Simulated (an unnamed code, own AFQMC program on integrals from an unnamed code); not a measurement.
# BH₄ (doublet): AFQMC on the coupled-cluster ladder at distance B1–H5 = 1.722 Å, 6-31G

Aim: compute BH₄ (doublet) with auxiliary-field quantum Monte Carlo on the same integrals as coupled cluster, and set the energies side by side.

Computed with the unnamed code, Gaussian basis, and an in-house AFQMC program on its integrals; all values are calculated. Level: 6-31G, frozen cores.

Plan: Full CI; PBE (unrestricted); r2SCAN (unrestricted); PBE0 (unrestricted); B3LYP (unrestricted); wB97M-V (unrestricted); B2PLYP (unrestricted); CCSD(T) on UHF; Full CI; Full CI (quartet); CCSDT(Q) on UHF; CCSDTQ on UHF; Phaseless AFQMC, single-determinant trial on UHF; Free-projection AFQMC, first-order trial on UHF; Free-projection AFQMC, CISD trial on UHF.

3 further runs of the same task are left out: 3 that didn't finish.

### Step 1. The system

The geometry derives from a PBE0/def2-TZVP stationary point (not a proven minimum). One bond is set to the value named and the two fragments are kept rigid.

5 atoms, charge 0, spin multiplicity 2.

Atoms are counted from 1 here; the program's logs count them from 0.

Bond lengths: B1–H2 1.220 Å, B1–H3 1.220 Å, B1–H4 1.220 Å. Angles: H2–B1–H3 96.8°, H2–B1–H4 96.8°, H3–B1–H4 139.9°.

Coordinates:

```xyz
5

B    -0.0118    0.0227    0.0225
H     0.4029    0.8352    0.8331
H    -0.4361   -0.7850    0.8330
H    -0.4246    0.8314   -0.7930
H     0.5843   -1.1251   -1.1144
```

### Step 2. Full CI

The input, in.yaml:

```yaml
crystal:
  periodic: [false, false, false]
  atoms:
    - {symbol: B, position_ang: [-0.011793, 0.022707, 0.022490]}
    - {symbol: H, position_ang: [0.402892, 0.835202, 0.833143]}
    - {symbol: H, position_ang: [-0.436120, -0.784987, 0.832951]}
    - {symbol: H, position_ang: [-0.424605, 0.831353, -0.792953]}
    - {symbol: H, position_ang: [0.584317, -1.125119, -1.114363]}
basis:
  gaussian: {orbitals: 6-31G}
magnetization: {spin_polarized: false, initial_magnetization: 1}
correlation: {method: fci, electrons: outside_noble_gas}
```

Started as:

```bash
> dft run in.yaml --threads 1 --pin off --events-out ev --progress --plain --max-ram 1382MiB
```

The program printed:

```text
Functional definition: HF
  name "HF"
  cite "Fock, Z. Phys. 61, 126 (1930) doi:10.1007/BF01340294"
  parent pbe
  exchange = exact_x
  correlation = 0
395 factors; integrals over basis functions are off by at most 2.5e-7 eV
mean field evaluation 1: about -729.1196 eV, gradient 8.9e0 eV
mean field evaluation 2: about -729.1163 eV, gradient 8.9e0 eV
mean field evaluation 4: about -729.6464 eV, gradient 1.2e0 eV
mean field evaluation 8: about -729.7594 eV, gradient 9.7e-1 eV
mean field evaluation 16: about -729.8535 eV, gradient 1.1e-5 eV
mean field -729.85354588 eV, -26.8216230986 hartree, gradient 9.6e-7 eV, S^2 0.750000; 0 other end points of the search recorded, 0 dependent functions left out
1 core orbitals not correlated: weight in the atoms' cores, before any rotation towards them, 1.000 or more for the frozen orbitals, at most 0.000 for the correlated occupied ones
reference -729.85354588 eV, -26.8216230986 hartree; 4, 3 occupied and 12, 13 virtual orbitals, 395 factors
state -732.45824178 eV, -26.9173439074 hartree
Total energy: -732.45824178 eV, -26.9173439074 hartree
```

Run time: 6.5 s. Hardware: 1 thread of AMD EPYC (Zen 3), shared host.

From the report: 509,168 determinants, symmetry A'.

### Step 3. PBE (unrestricted)

Edit in.yaml of step 2 so:

```diff
@@ -10,3 +10,4 @@
   gaussian: {orbitals: 6-31G}
-magnetization: {spin_polarized: false, initial_magnetization: 1}
-correlation: {method: fci, electrons: outside_noble_gas}
+magnetization: {spin_polarized: true, initial_magnetization: 1}
+hamiltonian: {xc: {name: PBE}}
+output: {orbitals: {seedname: orbitals}}
```

The command is unchanged.

The program printed:

```text
Functional definition: PBE
  name "PBE"
  cite "Perdew, Burke & Ernzerhof, Phys. Rev. Lett. 77, 3865 (1996) doi:10.1103/PhysRevLett.77.3865"
  parent pbe
  parameter kappa = 0.804
  parameter beta = 0.06672455060314922
  exchange = pbe_x(kappa = kappa, mu = beta*pi^2/3)
  correlation = pbe_c(beta = beta)
254 factors; integrals over basis functions are off by at most 2.6e-4 eV
mean field evaluation 1: about -733.8854 eV, gradient 1.4e1 eV
mean field evaluation 2: about -731.4010 eV, gradient 2.0e1 eV
mean field evaluation 4: about -735.5941 eV, gradient 1.3e0 eV
mean field evaluation 8: about -735.6031 eV, gradient 2.6e-2 eV
mean field -735.60307763 eV, -27.0329144932 hartree, gradient 1.4e-5 eV, S^2 0.756254; 0 other end points of the search recorded, 0 dependent functions left out
reference -735.60309934 eV, -27.0329152910 hartree; 5, 4 occupied and 12, 13 virtual orbitals, 254 factors
Total energy: -735.60309934 eV, -27.0329152910 hartree
```

It took 1.1 s on 1 thread of AMD EPYC (Zen 3), shared host.

From the report: ⟨S²⟩ of the determinant 0.756 (pure doublet: 0.75).

### Step 4. r2SCAN (unrestricted)

Edit in.yaml of step 3 so:

```diff
@@ -11,3 +11,2 @@
 magnetization: {spin_polarized: true, initial_magnetization: 1}
-hamiltonian: {xc: {name: PBE}}
-output: {orbitals: {seedname: orbitals}}
+hamiltonian: {xc: {name: r2SCAN}}
```

Same command.

The program printed:

```text
Functional definition: r2SCAN
  name "r2SCAN"
  cite "Furness, Kaplan, Ning, Perdew & Sun, J. Phys. Chem. Lett. 11, 8208 (2020) doi:10.1021/acs.jpclett.0c02405"
  cite "Furness, Kaplan, Ning, Perdew & Sun, J. Phys. Chem. Lett. 11, 9248 (2020) doi:10.1021/acs.jpclett.0c03077"
  parent r2scan
  parameter k0 = 0.174
  parameter k1 = 0.065
  parameter a1 = 4.9479
  exchange = r2scan_x(k0 = k0, k1 = k1, a1 = a1)
  correlation = r2scan_c
254 factors; integrals over basis functions are off by at most 2.6e-4 eV
mean field evaluation 1: about -735.1253 eV, gradient 1.2e1 eV
mean field evaluation 2: about -734.1176 eV, gradient 1.5e1 eV
mean field evaluation 4: about -736.3868 eV, gradient 6.9e-1 eV
mean field evaluation 8: about -736.3860 eV, gradient 3.0e-2 eV
mean field evaluation 16: about -736.3860 eV, gradient 4.4e-5 eV
mean field -736.38596433 eV, -27.0616850488 hartree, gradient 4.4e-5 eV, S^2 0.767878; 0 other end points of the search recorded, 0 dependent functions left out
reference -736.38596999 eV, -27.0616852569 hartree; 5, 4 occupied and 12, 13 virtual orbitals, 254 factors
Total energy: -736.38596999 eV, -27.0616852569 hartree
```

It took 2.2 s on 1 thread of AMD EPYC (Zen 3), shared host.

From the report: ⟨S²⟩ of the determinant 0.768 (pure doublet: 0.75).

### Step 5. PBE0 (unrestricted)

Edit in.yaml of step 4 so:

```diff
@@ -11,2 +11,3 @@
 magnetization: {spin_polarized: true, initial_magnetization: 1}
-hamiltonian: {xc: {name: r2SCAN}}
+hamiltonian: {xc: {name: PBE0}}
+output: {orbitals: {seedname: orbitals}}
```

Same command.

The program printed:

```text
Functional definition: PBE0
  name "PBE0"
  cite "Adamo & Barone, J. Chem. Phys. 110, 6158 (1999) doi:10.1063/1.478522"
  cite "Perdew, Burke & Ernzerhof, Phys. Rev. Lett. 77, 3865 (1996) doi:10.1103/PhysRevLett.77.3865"
  parent pbe
  parameter a = 0.25
  parameter kappa = 0.804
  parameter beta = 0.06672455060314922
  exchange = (1 - a)*pbe_x(kappa = kappa, mu = beta*pi^2/3) + a*exact_x
  correlation = pbe_c(beta = beta)
254 factors; integrals over basis functions are off by at most 2.6e-4 eV
mean field evaluation 1: about -734.9001 eV, gradient 9.5e0 eV
mean field evaluation 2: about -735.0052 eV, gradient 8.8e0 eV
mean field evaluation 4: about -735.7287 eV, gradient 2.9e-1 eV
mean field evaluation 8: about -735.7236 eV, gradient 2.2e-2 eV
mean field evaluation 16: about -735.7236 eV, gradient 1.9e-5 eV
mean field -735.72359927 eV, -27.0373435818 hartree, gradient 1.9e-5 eV, S^2 0.765538; 0 other end points of the search recorded, 0 dependent functions left out
reference -735.72361579 eV, -27.0373441888 hartree; 5, 4 occupied and 12, 13 virtual orbitals, 254 factors
Total energy: -735.72361579 eV, -27.0373441888 hartree
```

Run time: 1.1 s. Hardware: 1 thread of AMD EPYC (Zen 3), shared host.

From the report: ⟨S²⟩ of the determinant 0.766 (pure doublet: 0.75).

### Step 6. B3LYP (unrestricted)

Edit in.yaml of step 5 so:

```diff
@@ -11,3 +11,2 @@
 magnetization: {spin_polarized: true, initial_magnetization: 1}
-hamiltonian: {xc: {name: PBE0}}
-output: {orbitals: {seedname: orbitals}}
+hamiltonian: {xc: {name: B3LYP}}
```

The command is unchanged.

The program printed, cut to the lines that bear on the results:

```text
Functional definition: B3LYP
  name "B3LYP"
  cite "Stephens, Devlin, Chabalowski & Frisch, J. Phys. Chem. 98, 11623 (1994) doi:10.1021/j100096a001"
  cite "Becke, Phys. Rev. A 38, 3098 (1988) doi:10.1103/PhysRevA.38.3098"
  cite "Lee, Yang & Parr, Phys. Rev. B 37, 785 (1988) doi:10.1103/PhysRevB.37.785"
  cite "Vosko, Wilk & Nusair, Can. J. Phys. 58, 1200 (1980) doi:10.1139/p80-159"
[...]
254 factors; integrals over basis functions are off by at most 2.6e-4 eV
[...]
mean field -737.30233205 eV, -27.0953609414 hartree, gradient 1.2e-5 eV, S^2 0.762511; 0 other end points of the search recorded, 0 dependent functions left out
reference -737.30250669 eV, -27.0953673591 hartree; 5, 4 occupied and 12, 13 virtual orbitals, 254 factors
Total energy: -737.30250669 eV, -27.0953673591 hartree
```

Wall time 1.3 s (1 thread of AMD EPYC (Zen 3), shared host).

From the report: ⟨S²⟩ of the determinant 0.763 (pure doublet: 0.75).

### Step 7. wB97M-V (unrestricted)

Edit in.yaml of step 6 so:

```diff
@@ -11,2 +11,3 @@
 magnetization: {spin_polarized: true, initial_magnetization: 1}
-hamiltonian: {xc: {name: B3LYP}}
+hamiltonian: {xc: {name: wB97M-V}}
+output: {orbitals: {seedname: orbitals}}
```

The command is unchanged.

The program printed, cut to the lines that bear on the results:

```text
Functional definition: wB97M-V
  name "wB97M-V"
  cite "Mardirossian & Head-Gordon, J. Chem. Phys. 144, 214110 (2016) doi:10.1063/1.4952647"
  cite "Becke, J. Chem. Phys. 107, 8554 (1997) doi:10.1063/1.475007"
  cite "Vydrov & Van Voorhis, J. Chem. Phys. 133, 244103 (2010) doi:10.1063/1.3521275"
  # Of w^i u^j: cxij and so on, Table III.
[...]
  gx(w, u) = 1 - cx + cx01*u + cx10*w
  gss(w, u) = css00 + css04*u^4 + css10*w + css20*w^2 + css43*w^4*u^3
  gos(w, u) = cos00 + cos10*w + (cos20 + cos21*u)*w^2 + (cos60 + cos61*u)*w^6
[...]
      + integral(e_c_pw_mod_opposite_spin*gos(b97_w_opposite, b97_u_opposite)) + vv10(b, c)
254 factors; integrals over basis functions are off by at most 2.6e-4 eV
91 factors; integrals over basis functions are off by at most 1.0e-5 eV
[...]
mean field -735.80603612 eV, -27.0403730800 hartree, gradient 1.3e-5 eV, S^2 0.762416; 0 other end points of the search recorded, 0 dependent functions left out
reference -735.80605857 eV, -27.0403739051 hartree; 5, 4 occupied and 12, 13 virtual orbitals, 254 factors
Total energy: -735.80605857 eV, -27.0403739051 hartree
```

Wall time 4.1 s (1 thread of AMD EPYC (Zen 3), shared host).

From the report: ⟨S²⟩ of the determinant 0.762 (pure doublet: 0.75).

### Step 8. B2PLYP (unrestricted)

Edit in.yaml of step 7 so:

```diff
@@ -11,3 +11,3 @@
 magnetization: {spin_polarized: true, initial_magnetization: 1}
-hamiltonian: {xc: {name: wB97M-V}}
-output: {orbitals: {seedname: orbitals}}
+hamiltonian: {xc: {name: B2PLYP}}
+correlation: {electrons: outside_noble_gas}
```

Same command.

The program printed, cut to the lines that bear on the results:

```text
Functional definition: B2PLYP
  name "B2PLYP"
  cite "Grimme, J. Chem. Phys. 124, 034108 (2006) doi:10.1063/1.2148954"
  cite "Becke, Phys. Rev. A 38, 3098 (1988) doi:10.1103/PhysRevA.38.3098"
  cite "Lee, Yang & Parr, Phys. Rev. B 37, 785 (1988) doi:10.1103/PhysRevB.37.785"
[...]
254 factors; integrals over basis functions are off by at most 2.6e-4 eV
[...]
mean field -734.54325426 eV, -26.9939667027 hartree, gradient 5.2e-6 eV, S^2 0.777999; 0 other end points of the search recorded, 0 dependent functions left out
1 core orbitals not correlated: weight in the atoms' cores, before any rotation towards them, 1.000 or more for the frozen orbitals, at most 0.000 for the correlated occupied ones
reference -734.54336716 eV, -26.9939708517 hartree; 4, 3 occupied and 12, 13 virtual orbitals, 254 factors
second order -2.28438905 eV of doubles, -0.00000000 eV of singles
Total energy: -735.16015220 eV, -27.0166372839 hartree
```

Wall time 1.3 s (1 thread of AMD EPYC (Zen 3), shared host).

From the report: ⟨S²⟩ of the determinant 0.778 (pure doublet: 0.75).

### Step 9. CCSD(T) on UHF

Edit in.yaml of step 8 so:

```diff
@@ -11,3 +11,2 @@
 magnetization: {spin_polarized: true, initial_magnetization: 1}
-hamiltonian: {xc: {name: B2PLYP}}
-correlation: {electrons: outside_noble_gas}
+correlation: {method: ccsd_t, electrons: outside_noble_gas, hamiltonian_folder: ham}
```

Same command.

The program printed, cut to the lines that bear on the results:

```text
Functional definition: HF
  name "HF"
  cite "Fock, Z. Phys. 61, 126 (1930) doi:10.1007/BF01340294"
  parent pbe
[...]
254 factors; integrals over basis functions are off by at most 2.6e-4 eV
[...]
mean field -730.00003502 eV, -26.8270064753 hartree, gradient 5.7e-6 eV, S^2 0.791458; 2 other end points of the search recorded, 0 dependent functions left out
determinant -730.00003502 eV, -26.8270064753 hartree, with singles and doubles -732.37886303 eV, -26.9144267923 hartree
determinant -727.49635901 eV, -26.7349980787 hartree, with singles and doubles -730.13136783 eV, -26.8318328669 hartree
1 core orbitals not correlated: weight in the atoms' cores, before any rotation towards them, 1.000 or more for the frozen orbitals, at most 0.000 for the correlated occupied ones
reference -730.00003502 eV, -26.8270064753 hartree; 4, 3 occupied and 12, 13 virtual orbitals, 254 factors
second order -1.70525226 eV of doubles, -0.00000000 eV of singles
cycle   1  -2.38032163 eV  change   -1.5e-3 eV  update   2.5e-3
[...]
cycle  10  -2.38371994 eV  change   -2.6e-6 eV  update   1.8e-6
perturbative correction -0.04773324 eV, -0.0017541641 hartree
Total energy: -732.43148820 eV, -26.9163607315 hartree
```

Wall time 1.4 s (1 thread of AMD EPYC (Zen 3), shared host).

From the report: ⟨S²⟩ of the determinant 0.791 (pure doublet: 0.75); correlation -2.4315 eV; T1 0.040; largest double amplitude 0.10.

This run also writes the integrals to the folder ham.

### Step 10. Full CI

The input, in.yaml:

```yaml
hamiltonian:
  integrals:
    folder: ../ham
correlation: {method: fci}
```

The command is unchanged.

The program printed:

```text
Functional definition: HF
  name "HF"
  cite "Fock, Z. Phys. 61, 126 (1930) doi:10.1007/BF01340294"
  parent pbe
  exchange = exact_x
  correlation = 0
reference -730.00003502 eV, -26.8270064753 hartree; 4, 3 occupied and 12, 13 virtual orbitals, 254 factors
state -732.45829606 eV, -26.9173459022 hartree
Total energy: -732.45829606 eV, -26.9173459022 hartree
```

Wall time 8 s (1 thread of AMD EPYC (Zen 3), shared host).

From the report: 509,168 determinants.

(Part 1 of 2 ends here.)
